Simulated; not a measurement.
# H₂S (triplet): correlated methods under varied settings at distance H1–H2 along a hydrogen transfer = 0.974 Å

What do other methods and options give for H₂S (triplet) at this geometry, and how long do they take?

Program: an electronic-structure code, Gaussian basis. Level of theory: the settings change from run to run. These are calculated values, not measurements.

5 further runs of the same task are left out: 4 that didn't finish, 1 set aside as unsound or not needed.

**1. The geometry**

The geometry derives from fragments relaxed apart (PBE0/def2-TZVP) and kept rigid, so it is no stationary point. A hydrogen atom is moved between rigid fragments.

3 atoms, charge 0, spin multiplicity 3.

Atoms are counted from 1 here; the program's logs count them from 0.

Bond lengths: H2–S3 1.418 Å.

**2. BCCD on ROHF/def2-SVP**

Input file in.yaml:

```yaml
crystal:
  periodic: [false, false, false]
  atoms:
    - {symbol: H, position_ang: [0.000000, 0.000000, -1.122000]}
    - {symbol: H, position_ang: [0.000000, 0.000000, -0.148000]}
    - {symbol: S, position_ang: [0.000000, 0.000000, 1.270000]}
basis:
  gaussian: {orbitals: def2-SVP}
magnetization: {spin_polarized: false, initial_magnetization: 2}
correlation: {method: bccd, electrons: all}
scf: {lower_state_search: off}
```

Launch:

```sh
> dft run in.yaml --threads 1 --pin off --events-out ev --progress --plain --max-ram 2393MiB
```

The program printed:

```text
Functional definition: HF
  name "HF"
  cite "Fock, Z. Phys. 61, 126 (1930) doi:10.1007/BF01340294"
  parent pbe
  exchange = exact_x
  correlation = 0
these checks for a lower state are left out or cut short: stability, starts, cluster_reference, orbital_swaps, neighbouring_geometries, increment
264 factors; integrals over basis functions are off by at most 1.2e-3 eV
mean field evaluation 1: about -10841.4910 eV, gradient 6.9e0 eV
mean field evaluation 2: about -10841.5028 eV, gradient 6.9e0 eV
mean field evaluation 4: about -10841.7885 eV, gradient 7.8e-1 eV
mean field evaluation 8: about -10841.8069 eV, gradient 8.4e-2 eV
mean field -10841.80724408 eV, -398.4290673789 hartree, gradient 5.3e-6 eV, S^2 2.000000; 0 other end points of the search recorded, 0 dependent functions left out
reference -10841.80724408 eV, -398.4290673789 hartree; 10, 8 occupied and 18, 20 virtual orbitals, 264 factors
second order -3.66384480 eV of doubles, -0.17123374 eV of singles
cycle   1  -4.30880096 eV  change   -4.7e-1 eV  update   4.7e-2
cycle   2  -4.44796822 eV  change   -1.4e-1 eV  update   2.0e-2
cycle   3  -4.45914917 eV  change   -1.1e-2 eV  update   9.3e-3
cycle   4  -4.45943664 eV  change   -2.9e-4 eV  update   4.5e-3
cycle   5  -4.45892724 eV  change    5.1e-4 eV  update   1.5e-3
cycle   6  -4.45881373 eV  change    1.1e-4 eV  update   3.0e-4
cycle   7  -4.45889757 eV  change   -8.4e-5 eV  update   7.3e-5
cycle   8  -4.45889289 eV  change    4.7e-6 eV  update   1.9e-5
Total energy: -10846.26613697 eV, -398.5929286702 hartree
Checks for a lower state left out: stability, starts, cluster_reference, orbital_swaps, neighbouring_geometries, increment
```

Run time: 0.51 s. Hardware: 1 thread of Arm Neoverse V1, shared host.

From the report: correlation -4.4589 eV; largest double amplitude 0.07.

**3. NEVPT2(4,4)/6-31G***

Changes to in.yaml since step 2:

```diff
@@ -7,5 +7,6 @@
 basis:
-  gaussian: {orbitals: def2-SVP}
+  gaussian: {orbitals: "6-31G*"}
 magnetization: {spin_polarized: false, initial_magnetization: 2}
-correlation: {method: bccd, electrons: all}
-scf: {lower_state_search: off}
+correlation: {method: sc_nevpt2, electrons: outside_noble_gas, active_space: {window: {electrons: 4, orbitals: 4}}}
+accuracy: high
+output: {forces: true}
```

Launched as before.

The program printed, shortened:

```text
Functional definition: HF
  name "HF"
  cite "Fock, Z. Phys. 61, 126 (1930) doi:10.1007/BF01340294"
  parent pbe
[...]
370 factors; integrals over basis functions are off by at most 3.3e-9 eV
[...]
mean field -10844.61715445 eV, -398.5323296806 hartree, gradient 2.0e-8 eV, S^2 2.000000; 5 other end points of the search recorded, 0 dependent functions left out
reference -10844.61715445 eV, -398.5323296806 hartree; 10, 8 occupied and 13, 15 virtual orbitals, 370 factors
state -10845.31625666 eV, -398.5580212129 hartree
state -10845.31625666 eV, -398.5580212129 hartree; corrected -10847.87949051 eV, -398.6522183193 hartree
state -10844.81459056 eV, -398.5395853237 hartree
state -10844.81459056 eV, -398.5395853237 hartree; corrected -10847.72119624 eV, -398.6464011124 hartree
state -10845.31625666 eV, -398.5580212129 hartree; corrected -10847.87949051 eV, -398.6522183193 hartree
[...]
Total energy: -10847.87949051 eV, -398.6522183193 hartree
Atom 0 at     0.000000     0.000000    -1.122000 Å, force    -0.000000    -0.000000    -0.432071 eV/Å
Atom 1 at     0.000000     0.000000    -0.148000 Å, force     0.000000     0.000000    -2.090074 eV/Å
Atom 2 at     0.000000     0.000000     1.270000 Å, force    -0.000000    -0.000000     2.522146 eV/Å
Dipole moment:    -0.000000     0.000000    -0.175285 e Å
```

Wall time 0.96 s (1 thread of Arm Neoverse V1, shared host).

From the report: 18 determinants; active occupations 1.97, 1.00, 1.00, 0.03.

**4. MRCISD+Q(relaxed)(2,3)/6-31G**

Input file in.yaml:

```yaml
crystal:
  periodic: [false, false, false]
  atoms:
    - {symbol: H, position_ang: [0.000000, 0.000000, -1.122000]}
    - {symbol: H, position_ang: [0.000000, 0.000000, -0.148000]}
    - {symbol: S, position_ang: [0.000000, 0.000000, 1.270000]}
basis:
  gaussian: {orbitals: 6-31G, point_charges: [{charge: -1.00, position_ang: [4.473, -0.792, 0.108]}]}
magnetization: {spin_polarized: false, initial_magnetization: 2}
correlation: {method: fic_mrcisd_q_relaxed, electrons: outside_noble_gas, active_space: {window: {electrons: 2, orbitals: 3}}}
scf: {lower_state_search: off}
```

Same command.

The program printed, shortened:

```text
Functional definition: HF
  name "HF"
  cite "Fock, Z. Phys. 61, 126 (1930) doi:10.1007/BF01340294"
  parent pbe
[...]
204 factors; integrals over basis functions are off by at most 5.9e-4 eV
[...]
mean field -10844.37051947 eV, -398.5232660122 hartree, gradient 2.0e-6 eV, S^2 2.000000; 0 other end points of the search recorded, 0 dependent functions left out
reference -10844.37051947 eV, -398.5232660122 hartree; 10, 8 occupied and 7, 9 virtual orbitals, 204 factors
state -10844.37051947 eV, -398.5232660122 hartree
contracted CI cycle   1: correlation 0.00000000 eV, 0.0000000000 hartree, residual 8.77e0 eV
contracted CI cycle   2: correlation -1.61867516 eV, -0.0594852150 hartree, residual 1.53e0 eV
contracted CI cycle   3: correlation -1.68089751 eV, -0.0617718443 hartree, residual 4.13e-1 eV
contracted CI cycle   4: correlation -1.68519198 eV, -0.0619296629 hartree, residual 1.19e-1 eV
contracted CI cycle   5: correlation -1.68563776 eV, -0.0619460453 hartree, residual 4.68e-2 eV
contracted CI cycle   6: correlation -1.68571089 eV, -0.0619487327 hartree, residual 1.68e-2 eV
contracted CI cycle   7: correlation -1.68571719 eV, -0.0619489643 hartree, residual 4.96e-3 eV
contracted CI cycle   8: correlation -1.68571771 eV, -0.0619489832 hartree, residual 1.43e-3 eV
contracted CI cycle   9: correlation -1.68571775 eV, -0.0619489848 hartree, residual 3.62e-4 eV
state -10844.37051947 eV, -398.5232660122 hartree; corrected -10846.13255912 eV, -398.5880197751 hartree
WARN: 1 active orbitals are nearly empty or full. The corrections depend on them more than the energy does, and are more stable in an active space without them
Total energy: -10846.13255912 eV, -398.5880197751 hartree
Checks for a lower state left out: stability, starts, cluster_reference, orbital_swaps, neighbouring_geometries, increment
```

Run time: 0.27 s. Hardware: 1 thread of Arm Neoverse V1, shared host.

From the report: 9 determinants; active occupations 1.00, 1.00, 0.00. The report marks this result as in doubt.

**5. CISDT/def2-SVP**

Input file in.yaml:

```yaml
crystal:
  periodic: [false, false, false]
  atoms:
    - {symbol: H, position_ang: [0.000000, 0.000000, -1.122000]}
    - {symbol: H, position_ang: [0.000000, 0.000000, -0.148000]}
    - {symbol: S, position_ang: [0.000000, 0.000000, 1.270000]}
basis:
  gaussian: {orbitals: def2-SVP}
magnetization: {spin_polarized: false, initial_magnetization: 2}
correlation: {active_space: {ras: {orbitals: [3, 2, 18], electrons: 8, max_holes: 3, max_particles: 3}, fixed_orbitals: true}}
```

The command is unchanged.

The program printed:

```text
Functional definition: HF
  name "HF"
  cite "Fock, Z. Phys. 61, 126 (1930) doi:10.1007/BF01340294"
  parent pbe
  exchange = exact_x
  correlation = 0
264 factors; integrals over basis functions are off by at most 1.2e-3 eV
mean field evaluation 1: about -10841.4910 eV, gradient 6.9e0 eV
mean field evaluation 2: about -10841.5028 eV, gradient 6.9e0 eV
mean field evaluation 4: about -10841.7885 eV, gradient 7.8e-1 eV
mean field evaluation 8: about -10841.8069 eV, gradient 8.4e-2 eV
mean field evaluation 16: about -10841.7770 eV, gradient 3.1e0 eV
mean field evaluation 32: about -10840.1600 eV, gradient 1.0e-6 eV
mean field -10841.80724408 eV, -398.4290673789 hartree, gradient 5.3e-6 eV, S^2 2.000000; 5 other end points of the search recorded, 0 dependent functions left out
reference -10841.80724408 eV, -398.4290673789 hartree; 10, 8 occupied and 18, 20 virtual orbitals, 264 factors
state -10846.03829392 eV, -398.5845555928 hartree
Total energy: -10846.03829392 eV, -398.5845555928 hartree
```

Wall time 2.2 s (1 thread of Arm Neoverse V1, shared host).

From the report: 120,094 determinants.

**6. CASCI(6,6)/6-31G**

Input file in.yaml:

```yaml
crystal:
  periodic: [false, false, false]
  atoms:
    - {symbol: H, position_ang: [0.000000, 0.000000, -1.122000]}
    - {symbol: H, position_ang: [0.000000, 0.000000, -0.148000]}
    - {symbol: S, position_ang: [0.000000, 0.000000, 1.270000]}
basis:
  gaussian: {orbitals: 6-31G}
magnetization: {spin_polarized: false, initial_magnetization: 2}
correlation: {active_space: {window: {electrons: 6, orbitals: 6}, fixed_orbitals: true}}
scf: {lower_state_search: off}
```

Launched as before.

The program printed:

```text
Functional definition: HF
  name "HF"
  cite "Fock, Z. Phys. 61, 126 (1930) doi:10.1007/BF01340294"
  parent pbe
  exchange = exact_x
  correlation = 0
these checks for a lower state are left out or cut short: stability, starts, cluster_reference, orbital_swaps, neighbouring_geometries, increment
204 factors; integrals over basis functions are off by at most 5.9e-4 eV
mean field evaluation 1: about -10843.9516 eV, gradient 7.5e0 eV
mean field evaluation 2: about -10843.9529 eV, gradient 7.5e0 eV
mean field evaluation 4: about -10844.2670 eV, gradient 4.6e-1 eV
mean field evaluation 8: about -10844.2745 eV, gradient 1.8e-4 eV
mean field -10844.27445578 eV, -398.5197357365 hartree, gradient 1.7e-6 eV, S^2 2.000000; 0 other end points of the search recorded, 0 dependent functions left out
reference -10844.27445578 eV, -398.5197357365 hartree; 10, 8 occupied and 7, 9 virtual orbitals, 204 factors
state -10844.55826816 eV, -398.5301656493 hartree
Total energy: -10844.55826816 eV, -398.5301656493 hartree
Checks for a lower state left out: stability, starts, cluster_reference, orbital_swaps, neighbouring_geometries, increment
```

It took 0.09 s on 1 thread of Arm Neoverse V1, shared host.

From the report: 96 determinants; active occupations 2.00, 1.99, 1.00, 1.00, 0.01, 0.00.

**7. HF/def2-TZVP**

Input file in.yaml:

```yaml
crystal:
  periodic: [false, false, false]
  atoms:
    - {symbol: H, position_ang: [0.000000, 0.000000, -1.122000]}
    - {symbol: H, position_ang: [0.000000, 0.000000, -0.148000]}
    - {symbol: S, position_ang: [0.000000, 0.000000, 1.270000]}
basis:
  gaussian: {orbitals: def2-TZVP}
magnetization: {spin_polarized: true, initial_magnetization: 2}
hamiltonian: {xc: hf}
output: {orbitals: {seedname: orbitals}}
```

Same command.

The program printed:

```text
Functional definition: HF
  name "HF"
  cite "Fock, Z. Phys. 61, 126 (1930) doi:10.1007/BF01340294"
  parent pbe
  exchange = exact_x
  correlation = 0
410 factors; their error is unknown
mean field evaluation 1: about -10845.0892 eV, gradient 7.3e0 eV
mean field evaluation 2: about -10845.6074 eV, gradient 3.1e0 eV
mean field evaluation 4: about -10845.7633 eV, gradient 5.3e-1 eV
mean field evaluation 8: about -10845.7713 eV, gradient 1.0e-1 eV
mean field evaluation 16: about -10845.7043 eV, gradient 3.9e0 eV
mean field -10845.88661254 eV, -398.5789814048 hartree, gradient 1.4e-5 eV, S^2 2.040667; 0 other end points of the search recorded, 0 dependent functions left out
reference -10845.88661254 eV, -398.5789814048 hartree; 10, 8 occupied and 39, 41 virtual orbitals, 410 factors
Total energy: -10845.88661254 eV, -398.5789814048 hartree
```

It took 0.21 s on 1 thread of Arm Neoverse V1, shared host.

From the report: ⟨S²⟩ of the determinant 2.041 (pure triplet: 2.00).

**8. CCSDT(Q) on ROHF/def2-mTZVP**

Input file in.yaml:

```yaml
crystal:
  periodic: [false, false, false]
  atoms:
    - {symbol: H, position_ang: [0.000000, 0.000000, -1.122000]}
    - {symbol: H, position_ang: [0.000000, 0.000000, -0.148000]}
    - {symbol: S, position_ang: [0.000000, 0.000000, 1.270000]}
basis:
  gaussian: {orbitals: def2-mTZVP}
magnetization: {spin_polarized: false, initial_magnetization: 2}
correlation: {method: ccsdt_q, electrons: outside_noble_gas}
accuracy: high
output: {forces: true}
```

Launched as before.

The program printed, shortened:

```text
Functional definition: HF
  name "HF"
  cite "Fock, Z. Phys. 61, 126 (1930) doi:10.1007/BF01340294"
  parent pbe
[...]
427 factors; integrals over basis functions are off by at most 3.7e-9 eV
[...]
mean field -10845.30318395 eV, -398.5575407997 hartree, gradient 2.9e-8 eV, S^2 2.000000; 5 other end points of the search recorded, 0 dependent functions left out
determinant -10845.30318395 eV, -398.5575407997 hartree, with singles and doubles -10849.32471294 eV, -398.7053292643 hartree
determinant -10843.68476999 eV, -398.4980651838 hartree, with singles and doubles -10847.48671143 eV, -398.6377839545 hartree
5 core orbitals not correlated: weight in the atoms' cores, before any rotation towards them, 1.000 or more for the frozen orbitals, at most 0.000 for the correlated occupied ones
reference -10845.30318395 eV, -398.5575407997 hartree; 5, 3 occupied and 18, 20 virtual orbitals, 427 factors
second order -3.20230687 eV of doubles, -0.17761096 eV of singles
cycle   1  -3.84243267 eV  change   -4.6e-1 eV  update   5.3e-2
[...]
cycle  21  -4.11330773 eV  change  -2.2e-10 eV  update  6.7e-10
perturbative correction -0.00393667 eV, -0.0001446700 hartree
[...]
Total energy: -10849.42042835 eV, -398.7088467405 hartree
Atom 0 at     0.000000     0.000000    -1.122000 Å, force    -0.000000     0.000000    -0.392004 eV/Å
Atom 1 at     0.000000     0.000000    -0.148000 Å, force     0.000000     0.000000    -2.100196 eV/Å
Atom 2 at     0.000000     0.000000     1.270000 Å, force     0.000000    -0.000000     2.492200 eV/Å
Dipole moment:     0.000000     0.000000    -0.162920 e Å
```

Run time: 23 s. Hardware: 1 thread of Arm Neoverse V1, shared host; peak memory 0.33 GiB.

From the report: correlation -4.1172 eV; T1 0.028; largest double amplitude 0.07.

**9. The runs in one table**

 † marks a result that the program doubts.

```csv
level,correlated,functions,energy (eV),time
BCCD on ROHF/def2-SVP,all,28,-10846.2661,0.51 s
"NEVPT2(4,4)/6-31G*",outside noble gas,23,-10847.8795,0.96 s
"MRCISD+Q(relaxed)(2,3)/6-31G (beside a point charge) †",outside noble gas,17,-10846.1326,0.27 s
CISDT/def2-SVP,valence,28,-10846.0383,2.2 s
"CASCI(6,6)/6-31G",,17,-10844.5583,0.09 s
HF/def2-TZVP,,49,-10845.8866,0.21 s
CCSDT(Q) on ROHF/def2-mTZVP,outside noble gas,28,-10849.4204,23 s
```

**10. Summary of results**

| quantity | value |
| --- | --- |
| runs | 7 |
| quickest | CASCI(6,6)/6-31G, 0.09 s |
| slowest | CCSDT(Q) on ROHF/def2-mTZVP, 23 s |

Total energies in different bases, with other cores or another treatment of relativity can't be set against each other. CCSDT(Q) on ROHF/def2-mTZVP took 250 times as long as CASCI(6,6)/6-31G; the jobs differ in more than the method.
